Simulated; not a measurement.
**CS+ (quartet): one geometry, many settings at distance C1–S2 = 1.833 Å**

What do other methods and options give for CS+ (quartet) at this geometry, and how long do they take?

Method: the settings change from run to run; program: unnamed code, Gaussian basis.

15 further runs of the same task are left out: 10 that didn't finish, 5 set aside as unsound or not needed. Runs told in other sessions of the task aren't counted.

## Step 1: What is computed

The geometry derives from a PBE0/def2-TZVP stationary point (not a proven minimum). One bond is set to the value named and the two fragments are kept rigid.

2 atoms, charge 1, spin multiplicity 4.

Atoms are counted from 1 here; the program's logs count them from 0.

Bond lengths: C1–S2 1.833 Å.

## Step 2: NEVPT2(9,7)/6-31G*

Input file in.yaml:

```yaml
crystal:
  periodic: [false, false, false]
  atoms:
    - {symbol: C, position_ang: [0.000000, 0.000000, 0.000000]}
    - {symbol: S, position_ang: [0.000000, 0.000000, 1.833000]}
basis:
  gaussian: {orbitals: "6-31G*"}
total_charge: 1
magnetization: {spin_polarized: false, initial_magnetization: 3}
correlation: {method: sc_nevpt2, electrons: all, active_space: {window: {electrons: 9, orbitals: 7}}}
output: {forces: true}
```

The run is started by

```sh
$ dft run in.yaml --threads 1 --pin off --events-out ev --progress --plain --max-ram 2393MiB
```

Log:

```text
Functional definition: HF
  name "HF"
  cite "Fock, Z. Phys. 61, 126 (1930) doi:10.1007/BF01340294"
  parent pbe
  exchange = exact_x
  correlation = 0
313 factors; integrals over basis functions are off by at most 3.6e-4 eV
mean field evaluation 1: about -11830.8242 eV, gradient 7.8e0 eV
mean field evaluation 2: about -11830.8639 eV, gradient 7.9e0 eV
mean field evaluation 4: about -11831.6492 eV, gradient 3.5e0 eV
mean field evaluation 8: about -11831.8411 eV, gradient 5.9e-1 eV
mean field evaluation 16: about -11831.8506 eV, gradient 1.5e-6 eV
mean field evaluation 32: about -11830.8242 eV, gradient 7.8e0 eV
mean field evaluation 64: about -11831.2467 eV, gradient 1.1e1 eV
mean field evaluation 96: about -11832.0680 eV, gradient 1.0e-1 eV
mean field evaluation 128: about -11819.4541 eV, gradient 3.8e1 eV
mean field evaluation 160: about -11832.3164 eV, gradient 1.0e-1 eV
mean field evaluation 192: about -11831.7246 eV, gradient 1.4e0 eV
mean field evaluation 224: about -11831.7810 eV, gradient 4.4e-1 eV
mean field -11832.31652914 eV, -434.8296122137 hartree, gradient 1.4e-6 eV, S^2 3.750000; 11 other end points of the search recorded, 0 dependent functions left out
reference -11832.31652914 eV, -434.8296122137 hartree; 12, 9 occupied and 22, 25 virtual orbitals, 313 factors
state -11833.74240569 eV, -434.8820122105 hartree
state -11833.74240569 eV, -434.8820122105 hartree; corrected -11837.78858514 eV, -435.0307065627 hartree
the calculation of the forces begins
Total energy: -11837.78858514 eV, -435.0307065627 hartree
Atom 0 at     0.000000     0.000000     0.000000 Å, force    -0.000000     0.000000     3.616709 eV/Å
Atom 1 at     0.000000     0.000000     1.833000 Å, force     0.000000    -0.000000    -3.616709 eV/Å
Dipole moment:     0.000000    -0.000000    -0.081686 e Å
```

It took 0.99 s on 1 thread of Arm Neoverse V2, shared host.

From the report: 53 determinants; active occupations 2.00, 1.97, 1.40, 1.40, 1.02, 0.61, 0.61.

## Step 3: HF (ROHF)/6-31G

Input file in.yaml:

```yaml
crystal:
  periodic: [false, false, false]
  atoms:
    - {symbol: C, position_ang: [0.000000, 0.000000, 0.000000]}
    - {symbol: S, position_ang: [0.000000, 0.000000, 1.833000]}
basis:
  gaussian: {orbitals: 6-31G}
total_charge: 1
magnetization: {spin_polarized: false, initial_magnetization: 3}
hamiltonian: {xc: hf}
output: {forces: true, orbitals: {seedname: orbitals}}
```

Launched as before.

Log (excerpt; [...] marks lines left out):

```text
Functional definition: HF
  name "HF"
  cite "Fock, Z. Phys. 61, 126 (1930) doi:10.1007/BF01340294"
  parent pbe
[...]
267 factors; integrals over basis functions are off by at most 1.5e-4 eV
[...]
mean field -11831.42282019 eV, -434.7967690157 hartree, gradient 1.1e-5 eV, S^2 3.750000; 4 other end points of the search recorded, 0 dependent functions left out
[...]
reference -11831.42282019 eV, -434.7967690157 hartree; 12, 9 occupied and 10, 13 virtual orbitals, 267 factors
Total energy: -11831.42282019 eV, -434.7967690157 hartree
Atom 0 at     0.000000     0.000000     0.000000 Å, force     0.000000     0.000000     0.592016 eV/Å
Atom 1 at     0.000000     0.000000     1.833000 Å, force    -0.000000     0.000000    -0.592016 eV/Å
Dipole moment:    -0.000000     0.000000    -0.448655 e Å
```

It took 0.24 s on 1 thread of Arm Neoverse V2, shared host.

## Step 4: CCSD(T) on ROHF/6-31G

Changes to in.yaml since step 3:

```diff
@@ -9,3 +9,3 @@
 magnetization: {spin_polarized: false, initial_magnetization: 3}
-hamiltonian: {xc: hf}
-output: {forces: true, orbitals: {seedname: orbitals}}
+hamiltonian: {pseudopotentials: {relativity: scalar}}
+correlation: {method: ccsd_t, electrons: valence}
```

The command is unchanged.

Log (excerpt; [...] marks lines left out):

```text
Functional definition: HF
  name "HF"
  cite "Fock, Z. Phys. 61, 126 (1930) doi:10.1007/BF01340294"
  parent pbe
[...]
267 factors; integrals over basis functions are off by at most 1.5e-4 eV
[...]
mean field -11858.07947457 eV, -435.7763829956 hartree, gradient 2.9e-6 eV, S^2 3.750000; 11 other end points of the search recorded, 0 dependent functions left out
[...]
determinant -11858.07947457 eV, -435.7763829956 hartree, with singles and doubles -11861.04336655 eV, -435.8853040169 hartree
determinant -11857.68734455 eV, -435.7619724830 hartree, with singles and doubles -11860.14765055 eV, -435.8523870609 hartree
determinant -11857.64568139 eV, -435.7604413902 hartree, with singles and doubles -11860.34873621 eV, -435.8597768226 hartree
6 core orbitals not correlated: weight in the atoms' cores, before any rotation towards them, 1.000 or more for the frozen orbitals, at most 0.000 for the correlated occupied ones
reference -11858.07947457 eV, -435.7763829956 hartree; 6, 3 occupied and 10, 13 virtual orbitals, 267 factors
second order -2.06563815 eV of doubles, -0.04555907 eV of singles
cycle   1  -2.96417607 eV  change   -2.8e-4 eV  update   1.2e-2
[...]
cycle  15  -3.02948265 eV  change   -3.1e-6 eV  update   2.9e-6
perturbative correction -0.29830575 eV, -0.0109625343 hartree
WARN: the results are in doubt because among natural orbitals full CI differs from the method by -0.256 eV
Total energy: -11861.40726298 eV, -435.8986769639 hartree
Relativity: scalar
In doubt: among natural orbitals full CI differs from the method by -0.256 eV
```

Wall time 0.96 s (1 thread of Arm Neoverse V2, shared host).

From the report: correlation -3.3278 eV; T1 0.073; largest double amplitude 0.29. The program marks this result as in doubt; its last lines say why.

## Step 5: NEVPT4(SD)(9,6)/def2-SVP

Input file in.yaml:

```yaml
crystal:
  periodic: [false, false, false]
  atoms:
    - {symbol: C, position_ang: [0.000000, 0.000000, 0.000000]}
    - {symbol: S, position_ang: [0.000000, 0.000000, 1.833000]}
basis:
  gaussian: {orbitals: def2-SVP}
total_charge: 1
magnetization: {spin_polarized: false, initial_magnetization: 3}
correlation: {method: fic_nevpt4_sd, electrons: outside_noble_gas, active_space: {window: {electrons: 9, orbitals: 6}}}
accuracy: high
```

Launched as before.

Log (excerpt; [...] marks lines left out):

```text
Functional definition: HF
  name "HF"
  cite "Fock, Z. Phys. 61, 126 (1930) doi:10.1007/BF01340294"
  parent pbe
[...]
575 factors; integrals over basis functions are off by at most 3.1e-9 eV
[...]
mean field -11828.37565808 eV, -434.6847878733 hartree, gradient 9.3e-9 eV, S^2 3.750000; 13 other end points of the search recorded, 0 dependent functions left out
reference -11828.37565808 eV, -434.6847878733 hartree; 12, 9 occupied and 20, 23 virtual orbitals, 575 factors
state -11828.38372014 eV, -434.6850841487 hartree
state -11828.38372014 eV, -434.6850841487 hartree; corrected -11833.77159041 eV, -434.8830847289 hartree
state -11828.00339388 eV, -434.6711074166 hartree
state -11828.00339388 eV, -434.6711074166 hartree; corrected -11833.25153546 eV, -434.8639730621 hartree
state -11828.38372014 eV, -434.6850841487 hartree; corrected -11833.77159041 eV, -434.8830847289 hartree
Total energy: -11833.77159041 eV, -434.8830847289 hartree
```

Wall time 1.4 s (1 thread of Arm Neoverse V2, shared host).

From the report: 4 determinants; active occupations 2.00, 2.00, 2.00, 1.00, 1.00, 1.00.

## Step 6: BCCD on UHF/6-31G

Input file in.yaml:

```yaml
crystal:
  periodic: [false, false, false]
  atoms:
    - {symbol: C, position_ang: [0.000000, 0.000000, 0.000000]}
    - {symbol: S, position_ang: [0.000000, 0.000000, 1.833000]}
basis:
  gaussian: {orbitals: 6-31G}
total_charge: 1
magnetization: {spin_polarized: true, initial_magnetization: 3}
correlation: {method: bccd, electrons: all}
```

Same command.

Log (excerpt; [...] marks lines left out):

```text
Functional definition: HF
  name "HF"
  cite "Fock, Z. Phys. 61, 126 (1930) doi:10.1007/BF01340294"
  parent pbe
[...]
267 factors; integrals over basis functions are off by at most 1.5e-4 eV
[...]
mean field -11831.51713702 eV, -434.8002350950 hartree, gradient 3.1e-6 eV, S^2 3.780545; 20 other end points of the search recorded, 0 dependent functions left out
determinant -11831.51713702 eV, -434.8002350950 hartree, with singles and doubles -11834.50611975 eV, -434.9100781845 hartree
determinant -11831.32610934 eV, -434.7932149573 hartree, with singles and doubles -11833.94059030 eV, -434.8892953605 hartree
determinant -11831.31248158 eV, -434.7927141462 hartree, with singles and doubles -11834.24853533 eV, -434.9006121317 hartree
determinant -11831.10987135 eV, -434.7852683580 hartree, with singles and doubles -11833.57857019 eV, -434.8759913667 hartree
determinant -11831.08681841 eV, -434.7844211779 hartree, with singles and doubles -11833.80001612 eV, -434.8841293548 hartree
determinant -11828.07140219 eV, -434.6736066758 hartree, with singles and doubles -11830.00689265 eV, -434.7447346381 hartree
determinant -11828.04379995 eV, -434.6725923122 hartree, with singles and doubles -11830.75783153 eV, -434.7723311330 hartree
determinant -11831.51713702 eV, -434.8002350950 hartree, with singles and doubles -11834.57138841 eV, -434.9124767635 hartree
determinant -11831.31248158 eV, -434.7927141462 hartree, with singles and doubles -11834.53071208 eV, -434.9109819358 hartree
reference -11831.51713702 eV, -434.8002350950 hartree; 12, 9 occupied and 10, 13 virtual orbitals, 267 factors
second order -2.17437608 eV of doubles, -0.00000000 eV of singles
cycle   1  -3.01106931 eV  change    4.3e-2 eV  update   5.1e-2
[...]
cycle  17  -3.03784888 eV  change   -7.1e-6 eV  update   9.1e-6
WARN: the results are in doubt because among natural orbitals full CI differs from the method by -0.409 eV
Total energy: -11834.55498590 eV, -434.9118739822 hartree
In doubt: among natural orbitals full CI differs from the method by -0.409 eV
```

Run time: 2.9 s. Hardware: 1 thread of Arm Neoverse V2, shared host.

From the report: ⟨S²⟩ of the determinant 3.781 (pure quartet: 3.75); correlation -3.0378 eV; largest double amplitude 0.34. Mind the lines of doubt at the end of the log.

## Step 7: NEVPT2(3,10)/6-31G

Input file in.yaml:

```yaml
crystal:
  periodic: [false, false, false]
  atoms:
    - {symbol: C, position_ang: [0.000000, 0.000000, 0.000000]}
    - {symbol: S, position_ang: [0.000000, 0.000000, 1.833000]}
basis:
  gaussian: {orbitals: 6-31G}
total_charge: 1
magnetization: {spin_polarized: false, initial_magnetization: 3}
correlation: {method: sc_nevpt2, electrons: valence, active_space: {window: {electrons: 3, orbitals: 10}, states: [{multiplicity: 4, weights: [0.5, 0.5]}], root: 0}}
accuracy: high
```

The command is unchanged.

Log (excerpt; [...] marks lines left out):

```text
Functional definition: HF
  name "HF"
  cite "Fock, Z. Phys. 61, 126 (1930) doi:10.1007/BF01340294"
  parent pbe
[...]
457 factors; integrals over basis functions are off by at most 3.5e-9 eV
[...]
mean field -11831.42302557 eV, -434.7967765631 hartree, gradient 3.6e-8 eV, S^2 3.750000; 11 other end points of the search recorded, 0 dependent functions left out
reference -11831.42302557 eV, -434.7967765631 hartree; 12, 9 occupied and 10, 13 virtual orbitals, 457 factors
state -11831.49074925 eV, -434.7992653625 hartree
state -11831.23732208 eV, -434.7899520858 hartree
state -11831.49074925 eV, -434.7992653625 hartree; corrected -11833.23787439 eV, -434.8634710269 hartree
state -11831.23732208 eV, -434.7899520858 hartree; corrected -11832.94411805 eV, -434.8526756808 hartree
state -11831.05588386 eV, -434.7832843541 hartree
state -11831.05588386 eV, -434.7832843541 hartree
state -11831.05588386 eV, -434.7832843541 hartree; corrected -11832.59097137 eV, -434.8396977795 hartree
state -11831.05588386 eV, -434.7832843541 hartree; corrected -11832.59097137 eV, -434.8396977795 hartree
state -11831.49074925 eV, -434.7992653625 hartree; corrected -11833.23787439 eV, -434.8634710269 hartree
state -11831.23732208 eV, -434.7899520858 hartree; corrected -11832.94411805 eV, -434.8526756808 hartree
WARN: 1 active orbitals are nearly empty or full. The corrections depend on them more than the energy does, and are more stable in an active space without them
Total energy: -11833.23787439 eV, -434.8634710269 hartree
```

Run time: 4.4 s. Hardware: 1 thread of Arm Neoverse V2, shared host.

From the report: 64 determinants; active occupations (of the averaged states) 0.99, 0.99, 0.50, 0.50, 0.01, 0.00, 0.00, 0.00, 0.00, 0.00. The report marks this result as in doubt.

## Step 8: CASSCF(3,4)/cc-pVDZ

Input file in.yaml:

```yaml
crystal:
  periodic: [false, false, false]
  atoms:
    - {symbol: C, position_ang: [0.000000, 0.000000, 0.000000]}
    - {symbol: S, position_ang: [0.000000, 0.000000, 1.833000]}
basis:
  gaussian: {orbitals: cc-pVDZ}
total_charge: 1
magnetization: {spin_polarized: false, initial_magnetization: 3}
correlation: {active_space: {window: {electrons: 3, orbitals: 4}}}
```

The command is unchanged.

Log (excerpt; [...] marks lines left out):

```text
Functional definition: HF
  name "HF"
  cite "Fock, Z. Phys. 61, 126 (1930) doi:10.1007/BF01340294"
  parent pbe
[...]
329 factors; integrals over basis functions are off by at most 8.1e-4 eV
[...]
mean field -11832.96362504 eV, -434.8533925496 hartree, gradient 4.4e-6 eV, S^2 3.750000; 11 other end points of the search recorded, 0 dependent functions left out
reference -11832.96362504 eV, -434.8533925496 hartree; 12, 9 occupied and 20, 23 virtual orbitals, 329 factors
state -11832.96362504 eV, -434.8533925496 hartree
Total energy: -11832.96362504 eV, -434.8533925496 hartree
```

Wall time 1.4 s (1 thread of Arm Neoverse V2, shared host).

From the report: 4 determinants; active occupations 1.00, 1.00, 1.00, 0.00. With so small a space the active step adds no correlation: the energy is the mean field's.

## Step 9: MP2 on UHF/def2-mTZVP

Input file in.yaml:

```yaml
crystal:
  periodic: [false, false, false]
  atoms:
    - {symbol: C, position_ang: [0.000000, 0.000000, 0.000000]}
    - {symbol: S, position_ang: [0.000000, 0.000000, 1.833000]}
basis:
  gaussian: {orbitals: def2-mTZVP}
total_charge: 1
magnetization: {spin_polarized: true, initial_magnetization: 3}
correlation: {method: mp2, electrons: all}
```

Launched as before.

Log (excerpt; [...] marks lines left out):

```text
Functional definition: HF
  name "HF"
  cite "Fock, Z. Phys. 61, 126 (1930) doi:10.1007/BF01340294"
  parent pbe
[...]
365 factors; integrals over basis functions are off by at most 1.4e-3 eV
[...]
mean field -11833.50262303 eV, -434.8732003603 hartree, gradient 6.5e-6 eV, S^2 4.362813; 15 other end points of the search recorded, 0 dependent functions left out
reference -11833.50262303 eV, -434.8732003603 hartree; 12, 9 occupied and 29, 32 virtual orbitals, 365 factors
second order -5.24281113 eV of doubles, -0.00000000 eV of singles
Total energy: -11838.74543416 eV, -435.0658701155 hartree
```

Run time: 1.2 s. Hardware: 1 thread of Arm Neoverse V2, shared host.

From the report: ⟨S²⟩ of the determinant 4.363 (pure quartet: 3.75). The determinant of MP2 (⟨S²⟩ 4.36) is far from a pure spin state, so its energy mixes those of several spin states; that is harmless only where they are near-degenerate.

## Step 10: MRCISD+Q(relaxed)(9,8)/6-31G

Input file in.yaml:

```yaml
crystal:
  periodic: [false, false, false]
  atoms:
    - {symbol: C, position_ang: [0.000000, 0.000000, 0.000000]}
    - {symbol: S, position_ang: [0.000000, 0.000000, 1.833000]}
basis:
  gaussian: {orbitals: 6-31G}
total_charge: 1
magnetization: {spin_polarized: false, initial_magnetization: 3}
correlation: {method: fic_mrcisd_q_relaxed, electrons: outside_noble_gas, active_space: {window: {electrons: 9, orbitals: 8}, states: [{multiplicity: 4, weights: [0.5, 0.5]}, {multiplicity: 6, weights: [1]}]}}
```

Launched as before.

Log (excerpt; [...] marks lines left out):

```text
Functional definition: HF
  name "HF"
  cite "Fock, Z. Phys. 61, 126 (1930) doi:10.1007/BF01340294"
  parent pbe
[...]
451 factors; integrals over basis functions are off by at most 5.1e-8 eV
[...]
mean field -11831.42302555 eV, -434.7967765625 hartree, gradient 1.8e-6 eV, S^2 3.750000; 12 other end points of the search recorded, 0 dependent functions left out
reference -11831.42302555 eV, -434.7967765625 hartree; 12, 9 occupied and 10, 13 virtual orbitals, 451 factors
state -11833.99610739 eV, -434.8913355758 hartree
state -11832.86221093 eV, -434.8496656497 hartree
contracted CI cycle   1: correlation 0.00000000 eV, 0.0000000000 hartree, residual 7.23e0 eV
contracted CI cycle   2: correlation -0.99968996 eV, -0.0367379283 hartree, residual 1.46e0 eV
contracted CI cycle   3: correlation -1.03809128 eV, -0.0381491507 hartree, residual 5.82e-1 eV
[...]
state -11831.87553725 eV, -434.8134060606 hartree
contracted CI cycle   1: correlation 0.00000000 eV, 0.0000000000 hartree, residual 7.16e0 eV
contracted CI cycle   2: correlation -0.96455236 eV, -0.0354466455 hartree, residual 1.44e0 eV
contracted CI cycle   3: correlation -1.00110817 eV, -0.0367900466 hartree, residual 5.57e-1 eV
contracted CI cycle   4: correlation -1.00729197 eV, -0.0370172971 hartree, residual 1.86e-1 eV
contracted CI cycle   5: correlation -1.00797846 eV, -0.0370425250 hartree, residual 7.05e-2 eV
contracted CI cycle   6: correlation -1.00807904 eV, -0.0370462213 hartree, residual 2.77e-2 eV
contracted CI cycle   7: correlation -1.00809730 eV, -0.0370468923 hartree, residual 9.89e-3 eV
contracted CI cycle   8: correlation -1.00809993 eV, -0.0370469890 hartree, residual 4.22e-3 eV
contracted CI cycle   9: correlation -1.00810030 eV, -0.0370470029 hartree, residual 1.47e-3 eV
state -11831.87553725 eV, -434.8134060606 hartree; corrected -11832.90530884 eV, -434.8512494686 hartree
Total energy: -11833.72106717 eV, -434.8812280343 hartree
```

Run time: 4.8 s. Hardware: 1 thread of Arm Neoverse V2, shared host.

From the report: 384 determinants; active occupations (of the averaged states) 1.99, 1.94, 1.22, 1.22, 1.01, 0.79, 0.79, 0.05.

## Step 11: The runs in one table

Where basis and cores are those of an earlier FCI/6-31G run (-11835.0655 eV), and the records show the same count of frozen orbitals and kind of state, the miss against it is given; a blank cell means that this couldn't be shown. † marks a result that the program doubts.

```tsv
level	correlated	functions	energy (eV)	from FCI (meV)	time
NEVPT2(9,7)/6-31G*	all	34	-11837.7886		0.99 s
HF (ROHF)/6-31G		22	-11831.4228	3642.6	0.24 s
CCSD(T) on ROHF/6-31G (relativity set) †	valence	22	-11861.4073		0.96 s
NEVPT4(SD)(9,6)/def2-SVP	outside noble gas	32	-11833.7716		1.4 s
BCCD on UHF/6-31G †	all	22	-11834.5550		2.9 s
NEVPT2(3,10)/6-31G (lowest root of an average) †	valence	22	-11833.2379		4.4 s
CASSCF(3,4)/cc-pVDZ		32	-11832.9636		1.4 s
MP2 on UHF/def2-mTZVP	all	41	-11838.7454		1.2 s
MRCISD+Q(relaxed)(9,8)/6-31G (mean of several states)	outside noble gas	22	-11833.7211		4.8 s
```

## Step 12: What came out

| quantity | value |
| --- | --- |
| runs | 9 |
| quickest | HF (ROHF)/6-31G, 0.24 s |
| slowest | MRCISD+Q(relaxed)(9,8)/6-31G (mean of several states), 4.8 s |

In words: Total energies in different bases, with other cores or another treatment of relativity can't be set against each other. MRCISD+Q(relaxed)(9,8)/6-31G (mean of several states) took 20 times as long as HF (ROHF)/6-31G; the jobs differ in more than the method. Hartree-Fock, CASSCF and CASCI lack dynamic correlation by design.
